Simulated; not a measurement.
# Si2 (triplet): one geometry, many settings

Aim: run Si2 (triplet) at one geometry under a spread of methods and options, and see what each costs and gives.

Program: an electronic-structure code, Gaussian basis. Level of theory: the settings change from run to run. These are calculated values, not measurements.

11 further runs of the same task are left out: 4 that didn't finish, 7 set aside as unsound or not needed.

## Step 1: What is computed

The geometry is a PBE0/def2-TZVP stationary point (not a proven minimum).

2 atoms, charge 0, spin multiplicity 3.

Atoms are counted from 1 here; the program's logs count them from 0.

Bond lengths: Si1–Si2 2.255 Å.

## Step 2: CCSD(T) on UHF/6-31G

The input, in.yaml:

```yaml
crystal:
  periodic: [false, false, false]
  atoms:
    - {symbol: Si, position_ang: [0.000000, 0.000000, 0.000000]}
    - {symbol: Si, position_ang: [0.000000, 0.000000, 2.254714]}
basis:
  gaussian: {orbitals: 6-31G}
magnetization: {spin_polarized: true, initial_magnetization: 2}
correlation: {method: ccsd_t, electrons: outside_noble_gas}
scf: {lower_state_search: off}
```

On the command line:

```
> dft run in.yaml --threads 1 --pin off --events-out ev --progress --plain --max-ram 2393MiB
```

The log of the run, cut to the lines that bear on the results:

```text
Functional definition: HF
  name "HF"
  cite "Fock, Z. Phys. 61, 126 (1930) doi:10.1007/BF01340294"
  parent pbe
[...]
280 factors; integrals over basis functions are off by at most 1.3e-4 eV
[...]
mean field -15719.24489714 eV, -577.6715950832 hartree, gradient 1.9e-6 eV, S^2 2.021685; 0 other end points of the search recorded, 0 dependent functions left out
10 core orbitals not correlated: weight in the atoms' cores, before any rotation towards them, 1.000 or more for the frozen orbitals, at most 0.000 for the correlated occupied ones
reference -15719.24489714 eV, -577.6715950832 hartree; 5, 3 occupied and 11, 13 virtual orbitals, 280 factors
second order -2.49799909 eV of doubles, -0.00000000 eV of singles
cycle   1  -2.71776999 eV  change   -2.2e-1 eV  update   8.4e-2
[...]
cycle  11  -2.95752707 eV  change    1.7e-7 eV  update   3.5e-6
perturbative correction -0.11991960 eV, -0.0044069640 hartree
Total energy: -15722.32234381 eV, -577.7846891623 hartree
Checks for a lower state left out: stability, starts, cluster_reference, orbital_swaps, neighbouring_geometries, increment
```

Wall time 0.36 s (1 thread of Arm Neoverse V1, shared host).

From the report: ⟨S²⟩ of the determinant 2.022 (pure triplet: 2.00); correlation -3.0774 eV; T1 0.023; largest double amplitude 0.19.

## Step 3: BCCD/6-31G*

The input, in.yaml:

```yaml
crystal:
  periodic: [false, false, false]
  atoms:
    - {symbol: Si, position_ang: [0.000000, 0.000000, 0.000000]}
    - {symbol: Si, position_ang: [0.000000, 0.000000, 2.254714]}
basis:
  gaussian: {orbitals: "6-31G*"}
magnetization: {spin_polarized: true, initial_magnetization: 2}
hamiltonian: {xc: {name: PBE0}}
correlation: {method: bccd, electrons: valence}
```

Launched as before.

The log of the run, cut to the lines that bear on the results:

```text
Functional definition: PBE0
  name "PBE0"
  cite "Adamo & Barone, J. Chem. Phys. 110, 6158 (1999) doi:10.1063/1.478522"
  cite "Perdew, Burke & Ernzerhof, Phys. Rev. Lett. 77, 3865 (1996) doi:10.1103/PhysRevLett.77.3865"
  parent pbe
[...]
332 factors; integrals over basis functions are off by at most 8.1e-4 eV
[...]
mean field -15743.84723354 eV, -578.5757142697 hartree, gradient 1.4e-6 eV, S^2 2.005930; 6 other end points of the search recorded, 0 dependent functions left out
10 core orbitals not correlated: weight in the atoms' cores, before any rotation towards them, 1.000 or more for the frozen orbitals, at most 0.000 for the correlated occupied ones
reference -15720.30068874 eV, -577.7103947088 hartree; 5, 3 occupied and 23, 25 virtual orbitals, 332 factors
second order -3.45394987 eV of doubles, -0.10950736 eV of singles
cycle   1  -3.99939216 eV  change   -4.4e-1 eV  update   7.1e-2
[...]
cycle   9  -4.21921528 eV  change    3.6e-6 eV  update   7.9e-6
Total energy: -15724.51990402 eV, -577.8654480103 hartree
```

It took 3 s on 1 thread of Arm Neoverse V1, shared host.

From the report: ⟨S²⟩ of the determinant 2.006 (pure triplet: 2.00); correlation -4.2192 eV; largest double amplitude 0.10.

## Step 4: HF/6-31G

The input, in.yaml:

```yaml
crystal:
  periodic: [false, false, false]
  atoms:
    - {symbol: Si, position_ang: [0.000000, 0.000000, 0.000000]}
    - {symbol: Si, position_ang: [0.000000, 0.000000, 2.254714]}
basis:
  gaussian: {orbitals: 6-31G, point_charges: [{charge: -0.50, position_ang: [3.773, -0.576, -0.957]}]}
magnetization: {spin_polarized: true, initial_magnetization: 2}
hamiltonian: {xc: hf}
output: {orbitals: {seedname: orbitals}}
```

Same command.

The log of the run, cut to the lines that bear on the results:

```text
Functional definition: HF
  name "HF"
  cite "Fock, Z. Phys. 61, 126 (1930) doi:10.1007/BF01340294"
  parent pbe
[...]
280 factors; integrals over basis functions are off by at most 1.3e-4 eV
[...]
mean field -15719.71342634 eV, -577.6888132135 hartree, gradient 7.8e-6 eV, S^2 2.607118; 5 other end points of the search recorded, 0 dependent functions left out
reference -15719.71342634 eV, -577.6888132135 hartree; 15, 13 occupied and 11, 13 virtual orbitals, 280 factors
Total energy: -15719.71342634 eV, -577.6888132135 hartree
```

It took 0.66 s on 1 thread of Arm Neoverse V1, shared host.

From the report: ⟨S²⟩ of the determinant 2.607 (pure triplet: 2.00). The determinant is far from a pure spin state, so its energy mixes those of several spin states (harmless only where they are near-degenerate, as at dissociation).

## Step 5: BCCD on ROHF/def2-mTZVP

The input, in.yaml:

```yaml
crystal:
  periodic: [false, false, false]
  atoms:
    - {symbol: Si, position_ang: [0.000000, 0.000000, 0.000000]}
    - {symbol: Si, position_ang: [0.000000, 0.000000, 2.254714]}
basis:
  gaussian: {orbitals: def2-mTZVP}
magnetization: {spin_polarized: false, initial_magnetization: 2}
hamiltonian: {pseudopotentials: {relativity: scalar}}
correlation: {method: bccd, electrons: valence}
```

Same command.

The log of the run, cut to the lines that bear on the results:

```text
Functional definition: HF
  name "HF"
  cite "Fock, Z. Phys. 61, 126 (1930) doi:10.1007/BF01340294"
  parent pbe
[...]
362 factors; integrals over basis functions are off by at most 1.1e-3 eV
[...]
mean field -15750.87396083 eV, -578.8339417345 hartree, gradient 9.5e-7 eV, S^2 2.000000; 14 other end points of the search recorded, 0 dependent functions left out
[...]
determinant -15750.87396083 eV, -578.8339417345 hartree, with singles and doubles -15754.93356343 eV, -578.9831293787 hartree
determinant -15750.26729931 eV, -578.8116473349 hartree, with singles and doubles -15754.87009741 eV, -578.9807970452 hartree
determinant -15748.77921038 eV, -578.7569610754 hartree, with singles and doubles -15752.52427918 eV, -578.8945898155 hartree
determinant -15747.83409194 eV, -578.7222286134 hartree, with singles and doubles -15751.90710880 eV, -578.8719092223 hartree
determinant -15747.63580188 eV, -578.7149415880 hartree, with singles and doubles -15752.32298207 eV, -578.8871922831 hartree
determinant -15747.48472490 eV, -578.7093896114 hartree, with singles and doubles -15751.96460023 eV, -578.8740219932 hartree
determinant -15750.87396083 eV, -578.8339417345 hartree, with singles and doubles -15754.93352591 eV, -578.9831279998 hartree
determinant -15750.26729931 eV, -578.8116473349 hartree, with singles and doubles -15754.87034736 eV, -578.9808062308 hartree
10 core orbitals not correlated: weight in the atoms' cores, before any rotation towards them, 1.000 or more for the frozen orbitals, at most 0.000 for the correlated occupied ones
reference -15750.87396083 eV, -578.8339417345 hartree; 5, 3 occupied and 29, 31 virtual orbitals, 362 factors
second order -3.25684490 eV of doubles, -0.04383273 eV of singles
cycle   1  -4.05480060 eV  change    4.8e-3 eV  update   5.0e-3
[...]
cycle   7  -4.05260597 eV  change    3.6e-6 eV  update   5.2e-6
Total energy: -15754.92656680 eV, -578.9828722570 hartree
Relativity: scalar
```

It took 3.9 s on 1 thread of Arm Neoverse V1, shared host.

From the report: correlation -4.0526 eV; largest double amplitude 0.10.

## Step 6: CASSCF(8,5)/6-31G

The input, in.yaml:

```yaml
crystal:
  periodic: [false, false, false]
  atoms:
    - {symbol: Si, position_ang: [0.000000, 0.000000, 0.000000]}
    - {symbol: Si, position_ang: [0.000000, 0.000000, 2.254714]}
basis:
  gaussian: {orbitals: 6-31G, point_charges: [{charge: -1.00, position_ang: [3.615, 0.668, 0.636]}]}
magnetization: {spin_polarized: false, initial_magnetization: 2}
correlation: {active_space: {window: {electrons: 8, orbitals: 5}, states: [{multiplicity: 3, weights: [0.5, 1, 0.5, 1]}]}}
```

Launched as before.

The log of the run, cut to the lines that bear on the results:

```text
Functional definition: HF
  name "HF"
  cite "Fock, Z. Phys. 61, 126 (1930) doi:10.1007/BF01340294"
  parent pbe
[...]
496 factors; integrals over basis functions are off by at most 3.1e-8 eV
[...]
mean field -15719.95804564 eV, -577.6978028070 hartree, gradient 3.0e-6 eV, S^2 2.000000; 10 other end points of the search recorded, 0 dependent functions left out
reference -15719.95804564 eV, -577.6978028070 hartree; 15, 13 occupied and 11, 13 virtual orbitals, 496 factors
state -15719.93063946 eV, -577.6967956485 hartree
state -15719.41860985 eV, -577.6779789075 hartree
state -15719.01856704 eV, -577.6632776052 hartree
state -15715.04059762 eV, -577.5170899255 hartree
Total energy: -15717.97793691 eV, -577.6250351533 hartree
```

Run time: 0.72 s. Hardware: 1 thread of Arm Neoverse V1, shared host.

From the report: 25 determinants; active occupations (of the averaged states) 2.00, 1.67, 1.67, 1.50, 1.17.

## Step 7: CCSD(T) on ROHF/def2-mTZVP

The input, in.yaml:

```yaml
crystal:
  periodic: [false, false, false]
  atoms:
    - {symbol: Si, position_ang: [0.000000, 0.000000, 0.000000]}
    - {symbol: Si, position_ang: [0.000000, 0.000000, 2.254714]}
basis:
  gaussian: {orbitals: def2-mTZVP}
magnetization: {spin_polarized: false, initial_magnetization: 2}
correlation: {method: ccsd_t, electrons: all}
accuracy: high
```

Launched as before.

The log of the run, cut to the lines that bear on the results:

```text
Functional definition: HF
  name "HF"
  cite "Fock, Z. Phys. 61, 126 (1930) doi:10.1007/BF01340294"
  parent pbe
[...]
663 factors; integrals over basis functions are off by at most 3.7e-9 eV
[...]
mean field -15721.27459260 eV, -577.7461850155 hartree, gradient 7.3e-8 eV, S^2 2.000000; 15 other end points of the search recorded, 0 dependent functions left out
[...]
determinant -15721.27459260 eV, -577.7461850155 hartree, with singles and doubles -15727.22123604 eV, -577.9647201310 hartree
determinant -15720.66842151 eV, -577.7239086387 hartree, with singles and doubles -15727.15683591 eV, -577.9623534697 hartree
determinant -15719.17375521 eV, -577.6689806652 hartree, with singles and doubles -15724.80611226 eV, -577.8759659693 hartree
determinant -15718.23056015 eV, -577.6343188862 hartree, with singles and doubles -15724.19120263 eV, -577.8533684569 hartree
determinant -15718.03262901 eV, -577.6270450511 hartree, with singles and doubles -15724.59551266 eV, -577.8682265768 hartree
determinant -15717.88067754 eV, -577.6214609373 hartree, with singles and doubles -15724.23453119 eV, -577.8549607522 hartree
determinant -15721.27459260 eV, -577.7461850155 hartree, with singles and doubles -15727.22108411 eV, -577.9647145478 hartree
determinant -15720.66842151 eV, -577.7239086387 hartree, with singles and doubles -15727.15674647 eV, -577.9623501831 hartree
reference -15720.66842151 eV, -577.7239086387 hartree; 15, 13 occupied and 29, 31 virtual orbitals, 663 factors
second order -5.86947721 eV of doubles, -0.07238320 eV of singles
cycle   1  -6.48832111 eV  change    3.8e-6 eV  update   2.6e-6
[...]
cycle  12  -6.48832510 eV  change   4.1e-10 eV  update  8.5e-10
perturbative correction -0.34306672 eV, -0.0126074694 hartree
Total energy: -15727.49981333 eV, -577.9749576575 hartree
```

Wall time 23 s (1 thread of Arm Neoverse V1, shared host).

From the report: correlation -6.8314 eV; T1 0.014; largest double amplitude 0.16.

## Step 8: The runs in one table

Where basis and cores are those of an earlier FCI/6-31G run (-15722.3915 eV), and the state is the same kind, the miss against it is given.

```tsv
level	correlated	functions	energy (eV)	from FCI (meV)	time
CCSD(T) on UHF/6-31G	outside noble gas	26	-15722.3223	69.1	0.36 s
BCCD/6-31G* (on PBE0 orbitals)	valence	38	-15724.5199		3 s
HF/6-31G (beside a point charge)		26	-15719.7134		0.66 s
BCCD on ROHF/def2-mTZVP (relativity set)	valence	44	-15754.9266		3.9 s
CASSCF(8,5)/6-31G (mean of several states, beside a point charge)		26	-15717.9779		0.72 s
CCSD(T) on ROHF/def2-mTZVP	all	44	-15727.4998		23 s
```

## Step 9: What came out

```
quantity                             value
    runs                                 6
quickest      CCSD(T) on UHF/6-31G, 0.36 s
 slowest  CCSD(T) on ROHF/def2-mTZVP, 23 s
```

What this shows: Total energies in different bases, with other cores or another treatment of relativity can't be set against each other. CCSD(T) on ROHF/def2-mTZVP took 64 times as long as CCSD(T) on UHF/6-31G; the jobs differ in more than the method.
